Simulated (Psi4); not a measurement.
# TPSSh/def2-TZVP run of SF2 (sulfur difluoride)

What is the vertical ionisation energy of SF2 (sulfur difluoride) at TPSSh/def2-TZVP? 

The calculation is run with Psi4 1.11.

**Measured values to compare with.**

NIST CCCBDB quotes, for the gas: dipole moment 1.05 D.

The results are compared with them further down.

## Step 1: The molecule

SF2: 3 atoms, total charge 0, spin state singlet. As SMILES, `FSF`. The coordinates come from a PBE0-D4/def2-TZVP relaxation.

Bond lengths: F1–S2 1.590 Å, S2–F3 1.590 Å. Angles: F1–S2–F3 98.6°.

## Step 2: The energy at TPSSh/def2-TZVP

File job.in:

```
memory 1600 MB

molecule mol {
  0 1
  F      0.440140     1.116450     0.365400
  S     -0.601990     0.126530    -0.315250
  F      0.161840    -1.242970    -0.050150
  units angstrom
  symmetry c1
}

set globals {
  basis                def2-TZVP
  puream               true
  e_convergence        1e-09
  d_convergence        1e-08
  scf_type             pk
  dft_radial_points    99
  dft_spherical_points 590
}

E, wfn = energy('tpssh', return_wfn=True)
oeprop(wfn, 'MULLIKEN_CHARGES', 'MAYER_INDICES', 'QUADRUPOLE')
print_variables()
```

Launch:

```bash
$ psi4 -i job.in -o job.out -n 1
```

job.out:

```text
[...]
  Running in c1 symmetry.
[...]
  Nuclear repulsion =  113.601141047721853
[...]
  Multiplicity = 1
[...]
  Nalpha       = 17
  Nbeta        = 17
[...]
    Number of basis functions: 99
[...]
   @RKS iter   1:  -597.88862453791353   -1.21356e-01   4.76226e-03 DIIS/ADIIS
[...]
   @RKS iter  10:  -597.93847814172818   -2.64890e-11   6.67207e-09 DIIS
[...]
    Orbital Energies [Eh]
    ---------------------
    Doubly Occupied:
       1A    -88.846708     2A    -24.648812     3A    -24.648809
       4A     -7.980999     5A     -5.936119     6A     -5.931390
       7A     -5.915617     8A     -1.246459     9A     -1.207086
      10A     -0.716961    11A     -0.550664    12A     -0.506389
      13A     -0.488004    14A     -0.439980    15A     -0.427620
      16A     -0.414877    17A     -0.235802
[...]
  @RKS Final Energy:  -597.93847814172818
   => Energetics <=
    Nuclear Repulsion Energy =            113.6011410477218533
    One-Electron Energy =               -1054.0815638884257623
    Two-Electron Energy =                 384.6689242542066154
    DFT Exchange-Correlation Energy =     -42.1269795552308111
    Empirical Dispersion Energy =           0.0000000000000000
    VV10 Nonlocal Energy =                  0.0000000000000000
    Total Energy =                       -597.9384781417280692
[...]
 Multipole Moments:
 ------------------------------------------------------------------------------------
     Multipole            Electronic (a.u.)      Nuclear  (a.u.)        Total (a.u.)
 ------------------------------------------------------------------------------------
 L = 1.  Multiply by 2.5417464519 to convert [e a0] to [Debye]
 Dipole X            :          0.5113497           -0.8932284           -0.3818787
 Dipole Y            :         -0.0956902            0.1671378            0.0714476
 Dipole Z            :          0.0000000            0.0000000            0.0000000
 Magnitude           :                                                    0.3885049
 L = 2.  Multiply by 1.3450342976 to convert [e a0^2] to [Debye ang]
 Quadrupole XX       :        -50.3230027           34.6035604          -15.7194423
 Quadrupole XY       :        -11.2000097           11.0166701           -0.1833396
[...]
  Mulliken Charges: (a.u.)
   Center  Symbol    Alpha    Beta     Spin     Total
       1     F     4.59477  4.59477  0.00000 -0.18955
       2     S     7.81045  7.81045  0.00000  0.37909
       3     F     4.59477  4.59477  0.00000 -0.18954
   Total alpha = 17.00000, Total beta = 17.00000, Total charge = -0.00000
  Mayer Bond Indices:
[...]
```

Run time: 15 s. Hardware: 1 thread of Intel Xeon Platinum 8488C (Sapphire Rapids), shared host; peak memory 0.72 GiB.

## Step 3: The doublet cation: energy and forces at UTPSSh/def2-TZVP

File f2s.xyz:

```xyz
3
F2S
F      0.440140     1.116450     0.365400
S     -0.601990     0.126530    -0.315250
F      0.161840    -1.242970    -0.050150
```

File run_ase.py:

```python
import numpy as np
from ase.calculators.psi4 import Psi4
from ase.io import read

mol = read('f2s.xyz')
calc = Psi4(atoms=mol, method='tpssh', basis='def2-TZVP', memory='1600MB', num_threads=1, charge=1, multiplicity=2, label='psi4-calc', reference='uks')
calc.psi4.set_options({'puream': True, 'e_convergence': 1e-09, 'd_convergence': 1e-08, 'scf_type': 'pk', 'dft_radial_points': 99, 'dft_spherical_points': 590, 'maxiter': 100})
mol.calc = calc

forces = mol.get_forces()
print(f'energy: {mol.get_potential_energy():.6f} eV')
print('forces / eV A^-1')
print(np.round(forces, 5))
```

Launch:

```bash
$ python run_ase.py
```

psi4-calc.dat:

```text
[...]
  Running in c1 symmetry.
[...]
  Nuclear repulsion =  113.601141047721853
[...]
  Multiplicity = 2
[...]
  Nalpha       = 17
  Nbeta        = 16
[...]
    Number of basis functions: 99
[...]
   @UKS iter   1:  -597.50213568937147    2.65132e-01   4.62017e-03 ADIIS/DIIS
[...]
   @UKS iter  12:  -597.57087694170195   -6.13909e-12   7.47459e-09 DIIS
[...]
   @S^2 Observed:                7.558222192E-01
[...]
    Orbital Energies [Eh]
    ---------------------
    Alpha Occupied:
       1A    -89.254675     2A    -24.979734     3A    -24.979730
       4A     -8.378448     5A     -6.329710     6A     -6.327414
       7A     -6.324630     8A     -1.566985     9A     -1.523289
      10A     -1.063797    11A     -0.863992    12A     -0.823546
      13A     -0.819727    14A     -0.757329    15A     -0.735257
      16A     -0.730524    17A     -0.606696
    Alpha Virtual:
      18A     -0.403931    19A     -0.370216    20A     -0.042997
      21A     -0.022755    22A     -0.015409    23A      0.005694
      24A      0.010232    25A      0.018606    26A      0.057911
[...]
  @UKS Final Energy:  -597.57087694170195
   => Energetics <=
    Nuclear Repulsion Energy =            113.6011410477218533
    One-Electron Energy =               -1042.5319335611779934
    Two-Electron Energy =                 373.1231210358448038
    DFT Exchange-Correlation Energy =     -41.7632054640906389
    Empirical Dispersion Energy =           0.0000000000000000
    VV10 Nonlocal Energy =                  0.0000000000000000
    Total Energy =                       -597.5708769417020676
[...]
 Multipole Moments:
 ------------------------------------------------------------------------------------
     Multipole            Electronic (a.u.)      Nuclear  (a.u.)        Total (a.u.)
 ------------------------------------------------------------------------------------
 L = 1.  Multiply by 2.5417464519 to convert [e a0] to [Debye]
 Dipole X            :         -0.0474289           -0.7914226           -0.8388516
 Dipole Y            :          0.0099624            0.1663427            0.1763051
 Dipole Z            :         -0.0248384           -0.4144543           -0.4392928
 Magnitude           :                                                    0.9631893
[...]
  -Total Gradient:
     Atom            X                  Y                   Z
    ------   -----------------  -----------------  -----------------
       1        0.034816130289     0.027016004111     0.022063821637
       2       -0.061660915507     0.012958225207    -0.032290952996
       3        0.026911429143    -0.039988229359     0.010262032445
[...]
```

Standard output:

```text
energy: -16260.731809 eV
forces / eV A^-1
[[-1.79032 -1.38922 -1.13457]
 [ 3.17073 -0.66634  1.66047]
 [-1.38384  2.05628 -0.52769]]
```

Wall time 31 s (1 thread of Intel Xeon Platinum 8488C (Sapphire Rapids), shared host); peak memory 0.74 GiB.

## Step 4: What came out

At TPSSh/def2-TZVP:

```
                                          quantity          value
                         singlet SF2: total energy  -597.93848 Eh
                        singlet SF2: dipole moment         0.99 D
                          singlet SF2: HOMO energy       -6.42 eV
                          singlet SF2: LUMO energy       -2.18 eV
                        singlet SF2: HOMO–LUMO gap        4.24 eV
                      doublet cation: total energy  -597.57088 Eh
doublet cation: HOMO energy (highest over α and β)      -16.51 eV
 doublet cation: LUMO energy (lowest over α and β)      -13.55 eV
                              doublet cation: ⟨S²⟩          0.756
          doublet cation: largest force on an atom     3.641 eV/Å
vertical ionisation energy (to the doublet cation)      10.003 eV
```

In words: Removing an electron at fixed nuclei costs 10.00 eV (231 kcal/mol). The negative HOMO energy of the first species, 6.42 eV, lies 3.59 eV below that difference. Mulliken charges (singlet SF2) run from -0.19 on F1 to +0.38 on S2. At TPSSh/def2-TZVP: Experiment gives 1.05 D for the dipole moment (NIST CCCBDB), so the computed value is 0.06 D (6 %) too low.
